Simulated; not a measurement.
# SiH (doublet): r2SCAN, PBE0 over a scan of the distance Si1–H2, cc-pVTZ

How well do these functionals follow the top wave-function level for SiH (doublet) over a scan of the distance Si1–H2?

Computed with an electronic-structure code, Gaussian basis. Level: cc-pVTZ, all electrons in the functionals.

Plan: r2SCAN, PBE0, at 1.206 Å; 1.366 Å; 1.532 Å; 1.661 Å; 1.860 Å; 2.144 Å; 2.416 Å; 2.877 Å; 3.448 Å; 4.158 Å; 5.264 Å.

22 further runs of the same task are left out: 1 for a known fault of the program, 19 that didn't finish, 2 set aside as unsound or not needed.

## (1) What is computed

The geometry derives from a PBE0/def2-TZVP stationary point (not a proven minimum). One bond is set to the value named and the two fragments are kept rigid.

2 atoms, charge 0, spin multiplicity 2.

Atoms are counted from 1 here; the program's logs count them from 0.

Bond lengths: Si1–H2 1.532 Å.

Coordinates:

```xyz
2

Si    0.0000    0.0000    0.0000
H     0.0000    0.0000    1.5317
```

No dispersion term is added.

The geometry shown and the zero of energy belong to the point 1.532 Å. The yardstick, FCI, and other wave-function levels (R restricted, U unrestricted, valence and pair active spaces) come from earlier runs.

## (2) r2SCAN, 1.206 Å

File in.yaml:

```yaml
crystal:
  periodic: [false, false, false]
  atoms:
    - {symbol: Si, position_ang: [0.000000, 0.000000, 0.000000]}
    - {symbol: H, position_ang: [0.000000, 0.000000, 1.206000]}
basis:
  gaussian: {orbitals: cc-pVTZ}
magnetization: {spin_polarized: true, initial_magnetization: 1}
hamiltonian: {xc: {name: r2SCAN}}
output: {forces: true}
```

Command:

```console
$ dft run in.yaml --threads 1 --pin off --events-out ev --progress --plain --max-ram 2393MiB
```

Log:

```text
Functional definition: r2SCAN
  name "r2SCAN"
  cite "Furness, Kaplan, Ning, Perdew & Sun, J. Phys. Chem. Lett. 11, 8208 (2020) doi:10.1021/acs.jpclett.0c02405"
  cite "Furness, Kaplan, Ning, Perdew & Sun, J. Phys. Chem. Lett. 11, 9248 (2020) doi:10.1021/acs.jpclett.0c03077"
  parent r2scan
  parameter k0 = 0.174
  parameter k1 = 0.065
  parameter a1 = 4.9479
  exchange = r2scan_x(k0 = k0, k1 = k1, a1 = a1)
  correlation = r2scan_c
335 factors; their error is unknown
mean field evaluation 1: about -7888.3510 eV, gradient 8.9e0 eV
mean field evaluation 2: about -7888.7663 eV, gradient 4.6e0 eV
mean field evaluation 4: about -7888.9296 eV, gradient 1.7e-1 eV
mean field evaluation 8: about -7888.9079 eV, gradient 1.8e-3 eV
mean field evaluation 16: about -7888.9079 eV, gradient 9.1e-6 eV
mean field -7888.90787435 eV, -289.9120170884 hartree, gradient 9.0e-6 eV, S^2 0.760281; 2 other end points of the search recorded, 0 dependent functions left out
the calculation of the forces begins
reference -7888.90788362 eV, -289.9120174293 hartree; 8, 7 occupied and 40, 41 virtual orbitals, 335 factors
Total energy: -7888.90788362 eV, -289.9120174293 hartree
Atom 0 at     0.000000     0.000000     0.000000 Å, force     0.000000     0.000000   -10.379106 eV/Å
Atom 1 at     0.000000     0.000000     1.206000 Å, force    -0.000000    -0.000000    10.379106 eV/Å
Dipole moment:     0.000000    -0.000000     0.186007 e Å
```

Run time: 2.3 s. Hardware: 1 thread of Arm Neoverse V2, shared host.

From the report: ⟨S²⟩ of the determinant 0.760 (pure doublet: 0.75).

## (3) r2SCAN, 1.366 Å

in.yaml: that of step 2 with these lines changed.

```diff
@@ -4,3 +4,3 @@
     - {symbol: Si, position_ang: [0.000000, 0.000000, 0.000000]}
-    - {symbol: H, position_ang: [0.000000, 0.000000, 1.206000]}
+    - {symbol: H, position_ang: [0.000000, 0.000000, 1.366000]}
 basis:
```

The command is unchanged.

Log, cut to the lines that bear on the results:

```text
Functional definition: r2SCAN
  name "r2SCAN"
  cite "Furness, Kaplan, Ning, Perdew & Sun, J. Phys. Chem. Lett. 11, 8208 (2020) doi:10.1021/acs.jpclett.0c02405"
  cite "Furness, Kaplan, Ning, Perdew & Sun, J. Phys. Chem. Lett. 11, 9248 (2020) doi:10.1021/acs.jpclett.0c03077"
  parent r2scan
[...]
335 factors; their error is unknown
[...]
mean field -7889.96374018 eV, -289.9508194422 hartree, gradient 2.1e-6 eV, S^2 0.760339; 4 other end points of the search recorded, 0 dependent functions left out
[...]
reference -7889.96374952 eV, -289.9508197854 hartree; 8, 7 occupied and 40, 41 virtual orbitals, 335 factors
Total energy: -7889.96374952 eV, -289.9508197854 hartree
Atom 0 at     0.000000     0.000000     0.000000 Å, force     0.000000    -0.000000    -3.572006 eV/Å
Atom 1 at     0.000000     0.000000     1.366000 Å, force    -0.000000     0.000000     3.572006 eV/Å
Dipole moment:     0.000000     0.000000     0.117657 e Å
```

Run time: 2.3 s. Hardware: 1 thread of Arm Neoverse V2, shared host.

From the report: ⟨S²⟩ of the determinant 0.760 (pure doublet: 0.75).

## (4) r2SCAN, 1.532 Å

in.yaml: that of step 3 with these lines changed.

```diff
@@ -4,3 +4,3 @@
     - {symbol: Si, position_ang: [0.000000, 0.000000, 0.000000]}
-    - {symbol: H, position_ang: [0.000000, 0.000000, 1.366000]}
+    - {symbol: H, position_ang: [0.000000, 0.000000, 1.531705]}
 basis:
```

The command is unchanged.

Log, cut to the lines that bear on the results:

```text
Functional definition: r2SCAN
  name "r2SCAN"
  cite "Furness, Kaplan, Ning, Perdew & Sun, J. Phys. Chem. Lett. 11, 8208 (2020) doi:10.1021/acs.jpclett.0c02405"
  cite "Furness, Kaplan, Ning, Perdew & Sun, J. Phys. Chem. Lett. 11, 9248 (2020) doi:10.1021/acs.jpclett.0c03077"
  parent r2scan
[...]
335 factors; their error is unknown
[...]
mean field -7890.22707421 eV, -289.9604967893 hartree, gradient 2.0e-5 eV, S^2 0.760401; 2 other end points of the search recorded, 0 dependent functions left out
[...]
reference -7890.22708357 eV, -289.9604971333 hartree; 8, 7 occupied and 40, 41 virtual orbitals, 335 factors
Total energy: -7890.22708357 eV, -289.9604971333 hartree
Atom 0 at     0.000000     0.000000     0.000000 Å, force     0.000000     0.000000    -0.024943 eV/Å
Atom 1 at     0.000000     0.000000     1.531705 Å, force     0.000000    -0.000000     0.024943 eV/Å
Dipole moment:    -0.000000    -0.000000     0.036309 e Å
```

Run time: 2.3 s. Hardware: 1 thread of Arm Neoverse V2, shared host.

From the report: ⟨S²⟩ of the determinant 0.760 (pure doublet: 0.75).

## (5) r2SCAN, 1.661 Å

in.yaml: that of step 4 with these lines changed.

```diff
@@ -4,3 +4,3 @@
     - {symbol: Si, position_ang: [0.000000, 0.000000, 0.000000]}
-    - {symbol: H, position_ang: [0.000000, 0.000000, 1.531705]}
+    - {symbol: H, position_ang: [0.000000, 0.000000, 1.661000]}
 basis:
```

The command is unchanged.

Log, cut to the lines that bear on the results:

```text
Functional definition: r2SCAN
  name "r2SCAN"
  cite "Furness, Kaplan, Ning, Perdew & Sun, J. Phys. Chem. Lett. 11, 8208 (2020) doi:10.1021/acs.jpclett.0c02405"
  cite "Furness, Kaplan, Ning, Perdew & Sun, J. Phys. Chem. Lett. 11, 9248 (2020) doi:10.1021/acs.jpclett.0c03077"
  parent r2scan
[...]
335 factors; their error is unknown
[...]
mean field -7890.12887851 eV, -289.9568881636 hartree, gradient 1.0e-5 eV, S^2 0.760478; 2 other end points of the search recorded, 0 dependent functions left out
[...]
reference -7890.12888791 eV, -289.9568885093 hartree; 8, 7 occupied and 40, 41 virtual orbitals, 335 factors
Total energy: -7890.12888791 eV, -289.9568885093 hartree
Atom 0 at     0.000000     0.000000     0.000000 Å, force    -0.000000     0.000000     1.402729 eV/Å
Atom 1 at     0.000000     0.000000     1.661000 Å, force     0.000000    -0.000000    -1.402729 eV/Å
Dipole moment:    -0.000000    -0.000000    -0.032174 e Å
```

Wall time 2.3 s (1 thread of Arm Neoverse V2, shared host).

From the report: ⟨S²⟩ of the determinant 0.760 (pure doublet: 0.75).

From 1.532 Å: +0.098 eV.

## (6) r2SCAN, 1.860 Å

in.yaml: that of step 5 with these lines changed.

```diff
@@ -4,3 +4,3 @@
     - {symbol: Si, position_ang: [0.000000, 0.000000, 0.000000]}
-    - {symbol: H, position_ang: [0.000000, 0.000000, 1.661000]}
+    - {symbol: H, position_ang: [0.000000, 0.000000, 1.860000]}
 basis:
```

Same command.

Log, cut to the lines that bear on the results:

```text
Functional definition: r2SCAN
  name "r2SCAN"
  cite "Furness, Kaplan, Ning, Perdew & Sun, J. Phys. Chem. Lett. 11, 8208 (2020) doi:10.1021/acs.jpclett.0c02405"
  cite "Furness, Kaplan, Ning, Perdew & Sun, J. Phys. Chem. Lett. 11, 9248 (2020) doi:10.1021/acs.jpclett.0c03077"
  parent r2scan
[...]
335 factors; their error is unknown
[...]
mean field -7889.73317094 eV, -289.9423461790 hartree, gradient 1.6e-5 eV, S^2 0.760851; 3 other end points of the search recorded, 0 dependent functions left out
[...]
reference -7889.73318046 eV, -289.9423465287 hartree; 8, 7 occupied and 40, 41 virtual orbitals, 335 factors
Total energy: -7889.73318046 eV, -289.9423465287 hartree
Atom 0 at     0.000000     0.000000     0.000000 Å, force     0.000000    -0.000000     2.398329 eV/Å
Atom 1 at     0.000000     0.000000     1.860000 Å, force    -0.000000     0.000000    -2.398329 eV/Å
Dipole moment:     0.000000    -0.000000    -0.141384 e Å
```

Run time: 1.7 s. Hardware: 1 thread of Arm Neoverse V2, shared host.

From the report: ⟨S²⟩ of the determinant 0.761 (pure doublet: 0.75).

From 1.532 Å: +0.494 eV.

## (7) r2SCAN, 2.144 Å

in.yaml: that of step 6 with these lines changed.

```diff
@@ -4,3 +4,3 @@
     - {symbol: Si, position_ang: [0.000000, 0.000000, 0.000000]}
-    - {symbol: H, position_ang: [0.000000, 0.000000, 1.860000]}
+    - {symbol: H, position_ang: [0.000000, 0.000000, 2.144000]}
 basis:
```

Same command.

Log, cut to the lines that bear on the results:

```text
Functional definition: r2SCAN
  name "r2SCAN"
  cite "Furness, Kaplan, Ning, Perdew & Sun, J. Phys. Chem. Lett. 11, 8208 (2020) doi:10.1021/acs.jpclett.0c02405"
  cite "Furness, Kaplan, Ning, Perdew & Sun, J. Phys. Chem. Lett. 11, 9248 (2020) doi:10.1021/acs.jpclett.0c03077"
  parent r2scan
[...]
335 factors; their error is unknown
[...]
mean field -7888.99664062 eV, -289.9152791889 hartree, gradient 1.2e-5 eV, S^2 0.765349; 5 other end points of the search recorded, 0 dependent functions left out
[...]
reference -7888.99665027 eV, -289.9152795436 hartree; 8, 7 occupied and 40, 41 virtual orbitals, 335 factors
Total energy: -7888.99665027 eV, -289.9152795436 hartree
Atom 0 at     0.000000     0.000000     0.000000 Å, force    -0.000000    -0.000000     2.646335 eV/Å
Atom 1 at     0.000000     0.000000     2.144000 Å, force     0.000000     0.000000    -2.646335 eV/Å
Dipole moment:    -0.000000     0.000000    -0.293484 e Å
```

Run time: 1.8 s. Hardware: 1 thread of Arm Neoverse V2, shared host.

From the report: ⟨S²⟩ of the determinant 0.765 (pure doublet: 0.75).

From 1.532 Å: +1.230 eV.

## (8) r2SCAN, 2.416 Å

in.yaml: that of step 7 with these lines changed.

```diff
@@ -4,3 +4,3 @@
     - {symbol: Si, position_ang: [0.000000, 0.000000, 0.000000]}
-    - {symbol: H, position_ang: [0.000000, 0.000000, 2.144000]}
+    - {symbol: H, position_ang: [0.000000, 0.000000, 2.416000]}
 basis:
```

The command is unchanged.

Log, cut to the lines that bear on the results:

```text
Functional definition: r2SCAN
  name "r2SCAN"
  cite "Furness, Kaplan, Ning, Perdew & Sun, J. Phys. Chem. Lett. 11, 8208 (2020) doi:10.1021/acs.jpclett.0c02405"
  cite "Furness, Kaplan, Ning, Perdew & Sun, J. Phys. Chem. Lett. 11, 9248 (2020) doi:10.1021/acs.jpclett.0c03077"
  parent r2scan
[...]
335 factors; their error is unknown
[...]
mean field -7888.31650701 eV, -289.8902847395 hartree, gradient 5.7e-6 eV, S^2 0.862022; 9 other end points of the search recorded, 0 dependent functions left out
[...]
reference -7888.31651692 eV, -289.8902851039 hartree; 8, 7 occupied and 40, 41 virtual orbitals, 335 factors
Total energy: -7888.31651692 eV, -289.8902851039 hartree
Atom 0 at     0.000000     0.000000     0.000000 Å, force     0.000000     0.000000     2.226996 eV/Å
Atom 1 at     0.000000     0.000000     2.416000 Å, force    -0.000000     0.000000    -2.226996 eV/Å
Dipole moment:     0.000000     0.000000    -0.394761 e Å
```

Run time: 3.2 s. Hardware: 1 thread of Arm Neoverse V2, shared host.

From the report: ⟨S²⟩ of the determinant 0.862 (pure doublet: 0.75).

From 1.532 Å: +1.911 eV.

## (9) r2SCAN, 2.877 Å

in.yaml: that of step 8 with these lines changed.

```diff
@@ -4,3 +4,3 @@
     - {symbol: Si, position_ang: [0.000000, 0.000000, 0.000000]}
-    - {symbol: H, position_ang: [0.000000, 0.000000, 2.416000]}
+    - {symbol: H, position_ang: [0.000000, 0.000000, 2.877000]}
 basis:
```

Same command.

Log, cut to the lines that bear on the results:

```text
Functional definition: r2SCAN
  name "r2SCAN"
  cite "Furness, Kaplan, Ning, Perdew & Sun, J. Phys. Chem. Lett. 11, 8208 (2020) doi:10.1021/acs.jpclett.0c02405"
  cite "Furness, Kaplan, Ning, Perdew & Sun, J. Phys. Chem. Lett. 11, 9248 (2020) doi:10.1021/acs.jpclett.0c03077"
  parent r2scan
[...]
335 factors; their error is unknown
[...]
mean field -7887.64251895 eV, -289.8655161351 hartree, gradient 8.0e-6 eV, S^2 1.385064; 14 other end points of the search recorded, 0 dependent functions left out
[...]
reference -7887.64252965 eV, -289.8655165286 hartree; 8, 7 occupied and 40, 41 virtual orbitals, 335 factors
Total energy: -7887.64252965 eV, -289.8655165286 hartree
Atom 0 at     0.000000     0.000000     0.000000 Å, force     0.000000     0.000000     0.915773 eV/Å
Atom 1 at     0.000000     0.000000     2.877000 Å, force    -0.000000    -0.000000    -0.915773 eV/Å
Dipole moment:    -0.000000     0.000000    -0.325752 e Å
```

Run time: 6 s. Hardware: 1 thread of Arm Neoverse V2, shared host.

From the report: ⟨S²⟩ of the determinant 1.385 (pure doublet: 0.75). The determinant is far from a pure spin state, so its energy mixes those of several spin states (harmless only where they are near-degenerate, as at dissociation).

From 1.532 Å: +2.585 eV.

## (10) r2SCAN, 3.448 Å

File in.yaml:

```yaml
crystal:
  periodic: [false, false, false]
  atoms:
    - {symbol: Si, position_ang: [0.000000, 0.000000, 0.000000]}
    - {symbol: H, position_ang: [0.000000, 0.000000, 3.448000]}
basis:
  gaussian: {orbitals: cc-pVTZ}
magnetization: {spin_polarized: true, initial_magnetization: 1}
hamiltonian: {xc: {name: r2SCAN}}
```

Same command.

Log, cut to the lines that bear on the results:

```text
Functional definition: r2SCAN
  name "r2SCAN"
  cite "Furness, Kaplan, Ning, Perdew & Sun, J. Phys. Chem. Lett. 11, 8208 (2020) doi:10.1021/acs.jpclett.0c02405"
  cite "Furness, Kaplan, Ning, Perdew & Sun, J. Phys. Chem. Lett. 11, 9248 (2020) doi:10.1021/acs.jpclett.0c03077"
  parent r2scan
[...]
335 factors; their error is unknown
[...]
mean field -7887.30532453 eV, -289.8531244691 hartree, gradient 9.6e-6 eV, S^2 1.616807; 15 other end points of the search recorded, 0 dependent functions left out
reference -7887.30533595 eV, -289.8531248885 hartree; 8, 7 occupied and 40, 41 virtual orbitals, 335 factors
Total energy: -7887.30533595 eV, -289.8531248885 hartree
```

It took 7.5 s on 1 thread of Arm Neoverse V2, shared host.

From the report: ⟨S²⟩ of the determinant 1.617 (pure doublet: 0.75). The determinant is far from a pure spin state, so its energy mixes those of several spin states (harmless only where they are near-degenerate, as at dissociation).

From 1.532 Å: +2.922 eV.

## (11) r2SCAN, 4.158 Å

in.yaml: that of step 10 with these lines changed.

```diff
@@ -4,3 +4,3 @@
     - {symbol: Si, position_ang: [0.000000, 0.000000, 0.000000]}
-    - {symbol: H, position_ang: [0.000000, 0.000000, 3.448000]}
+    - {symbol: H, position_ang: [0.000000, 0.000000, 4.158000]}
 basis:
```

The command is unchanged.

Log, cut to the lines that bear on the results:

```text
Functional definition: r2SCAN
  name "r2SCAN"
  cite "Furness, Kaplan, Ning, Perdew & Sun, J. Phys. Chem. Lett. 11, 8208 (2020) doi:10.1021/acs.jpclett.0c02405"
  cite "Furness, Kaplan, Ning, Perdew & Sun, J. Phys. Chem. Lett. 11, 9248 (2020) doi:10.1021/acs.jpclett.0c03077"
  parent r2scan
[...]
335 factors; their error is unknown
[...]
mean field -7887.16109017 eV, -289.8478239538 hartree, gradient 7.7e-6 eV, S^2 1.724720; 15 other end points of the search recorded, 0 dependent functions left out
reference -7887.16110313 eV, -289.8478244303 hartree; 8, 7 occupied and 40, 41 virtual orbitals, 335 factors
Total energy: -7887.16110313 eV, -289.8478244303 hartree
```

Run time: 9.5 s. Hardware: 1 thread of Arm Neoverse V2, shared host.

From the report: ⟨S²⟩ of the determinant 1.725 (pure doublet: 0.75). The determinant is far from a pure spin state, so its energy mixes those of several spin states (harmless only where they are near-degenerate, as at dissociation).

From 1.532 Å: +3.066 eV.

## (12) r2SCAN, 5.264 Å

File in.yaml:

```yaml
crystal:
  periodic: [false, false, false]
  atoms:
    - {symbol: Si, position_ang: [0.000000, 0.000000, 0.000000]}
    - {symbol: H, position_ang: [0.000000, 0.000000, 5.264000]}
basis:
  gaussian: {orbitals: cc-pVTZ}
magnetization: {spin_polarized: true, initial_magnetization: 1}
hamiltonian: {xc: {name: r2SCAN}}
output: {forces: true}
```

Same command.

Log, cut to the lines that bear on the results:

```text
Functional definition: r2SCAN
  name "r2SCAN"
  cite "Furness, Kaplan, Ning, Perdew & Sun, J. Phys. Chem. Lett. 11, 8208 (2020) doi:10.1021/acs.jpclett.0c02405"
  cite "Furness, Kaplan, Ning, Perdew & Sun, J. Phys. Chem. Lett. 11, 9248 (2020) doi:10.1021/acs.jpclett.0c03077"
  parent r2scan
[...]
335 factors; their error is unknown
[...]
mean field -7887.12027357 eV, -289.8463239715 hartree, gradient 1.2e-9 eV, S^2 1.758069; 11 other end points of the search recorded, 0 dependent functions left out
[...]
reference -7887.12028802 eV, -289.8463245026 hartree; 8, 7 occupied and 40, 41 virtual orbitals, 335 factors
Total energy: -7887.12028802 eV, -289.8463245026 hartree
Atom 0 at     0.000000     0.000000     0.000000 Å, force     0.000000    -0.000000     0.009018 eV/Å
Atom 1 at     0.000000     0.000000     5.264000 Å, force    -0.000000     0.000000    -0.009018 eV/Å
Dipole moment:    -0.000000    -0.000000    -0.006445 e Å
```

Wall time 12 s (1 thread of Arm Neoverse V2, shared host).

From the report: ⟨S²⟩ of the determinant 1.758 (pure doublet: 0.75). The determinant is far from a pure spin state, so its energy mixes those of several spin states (harmless only where they are near-degenerate, as at dissociation).

From 1.532 Å: +3.107 eV.

## (13) PBE0, 1.206 Å

File in.yaml:

```yaml
crystal:
  periodic: [false, false, false]
  atoms:
    - {symbol: Si, position_ang: [0.000000, 0.000000, 0.000000]}
    - {symbol: H, position_ang: [0.000000, 0.000000, 1.206000]}
basis:
  gaussian: {orbitals: cc-pVTZ}
magnetization: {spin_polarized: true, initial_magnetization: 1}
hamiltonian: {xc: {name: PBE0}}
output: {forces: true, orbitals: {seedname: orbitals}}
```

The command is unchanged.

Log, cut to the lines that bear on the results:

```text
Functional definition: PBE0
  name "PBE0"
  cite "Adamo & Barone, J. Chem. Phys. 110, 6158 (1999) doi:10.1063/1.478522"
  cite "Perdew, Burke & Ernzerhof, Phys. Rev. Lett. 77, 3865 (1996) doi:10.1103/PhysRevLett.77.3865"
  parent pbe
[...]
344 factors; their error is unknown
[...]
mean field -7886.37903866 eV, -289.8190840909 hartree, gradient 1.8e-5 eV, S^2 0.757472; 1 other end points of the search recorded, 0 dependent functions left out
[...]
reference -7886.37905775 eV, -289.8190847926 hartree; 8, 7 occupied and 40, 41 virtual orbitals, 344 factors
Total energy: -7886.37905775 eV, -289.8190847926 hartree
Atom 0 at     0.000000     0.000000     0.000000 Å, force     0.000000    -0.000000   -10.442644 eV/Å
Atom 1 at     0.000000     0.000000     1.206000 Å, force    -0.000000     0.000000    10.442644 eV/Å
Dipole moment:     0.000000     0.000000     0.183505 e Å
```

Wall time 0.78 s (1 thread of Arm Neoverse V2, shared host).

From the report: ⟨S²⟩ of the determinant 0.757 (pure doublet: 0.75).

## (14) PBE0, 1.366 Å

in.yaml: that of step 13 with these lines changed.

```diff
@@ -4,3 +4,3 @@
     - {symbol: Si, position_ang: [0.000000, 0.000000, 0.000000]}
-    - {symbol: H, position_ang: [0.000000, 0.000000, 1.206000]}
+    - {symbol: H, position_ang: [0.000000, 0.000000, 1.366000]}
 basis:
```

The command is unchanged.

Log, cut to the lines that bear on the results:

```text
Functional definition: PBE0
  name "PBE0"
  cite "Adamo & Barone, J. Chem. Phys. 110, 6158 (1999) doi:10.1063/1.478522"
  cite "Perdew, Burke & Ernzerhof, Phys. Rev. Lett. 77, 3865 (1996) doi:10.1103/PhysRevLett.77.3865"
  parent pbe
[...]
344 factors; their error is unknown
[...]
mean field -7887.44452303 eV, -289.8582399193 hartree, gradient 1.9e-5 eV, S^2 0.757374; 1 other end points of the search recorded, 0 dependent functions left out
[...]
reference -7887.44454199 eV, -289.8582406163 hartree; 8, 7 occupied and 40, 41 virtual orbitals, 344 factors
Total energy: -7887.44454199 eV, -289.8582406163 hartree
Atom 0 at     0.000000     0.000000     0.000000 Å, force    -0.000000     0.000000    -3.625241 eV/Å
Atom 1 at     0.000000     0.000000     1.366000 Å, force     0.000000    -0.000000     3.625241 eV/Å
Dipole moment:     0.000000     0.000000     0.115339 e Å
```

Wall time 0.81 s (1 thread of Arm Neoverse V2, shared host).

From the report: ⟨S²⟩ of the determinant 0.757 (pure doublet: 0.75).

## (15) PBE0, 1.532 Å

in.yaml: that of step 14 with these lines changed.

```diff
@@ -4,3 +4,3 @@
     - {symbol: Si, position_ang: [0.000000, 0.000000, 0.000000]}
-    - {symbol: H, position_ang: [0.000000, 0.000000, 1.366000]}
+    - {symbol: H, position_ang: [0.000000, 0.000000, 1.531705]}
 basis:
```

Launched as before.

Log, cut to the lines that bear on the results:

```text
Functional definition: PBE0
  name "PBE0"
  cite "Adamo & Barone, J. Chem. Phys. 110, 6158 (1999) doi:10.1063/1.478522"
  cite "Perdew, Burke & Ernzerhof, Phys. Rev. Lett. 77, 3865 (1996) doi:10.1103/PhysRevLett.77.3865"
  parent pbe
[...]
344 factors; their error is unknown
[...]
mean field -7887.71465614 eV, -289.8681671280 hartree, gradient 2.4e-5 eV, S^2 0.757265; 1 other end points of the search recorded, 0 dependent functions left out
[...]
reference -7887.71467533 eV, -289.8681678334 hartree; 8, 7 occupied and 40, 41 virtual orbitals, 344 factors
Total energy: -7887.71467533 eV, -289.8681678334 hartree
Atom 0 at     0.000000     0.000000     0.000000 Å, force    -0.000000    -0.000000    -0.051518 eV/Å
Atom 1 at     0.000000     0.000000     1.531705 Å, force     0.000000     0.000000     0.051518 eV/Å
Dipole moment:    -0.000000    -0.000000     0.034062 e Å
```

It took 0.6 s on 1 thread of Arm Neoverse V2, shared host.

From the report: ⟨S²⟩ of the determinant 0.757 (pure doublet: 0.75).

(Part 1 of 2 ends here.)
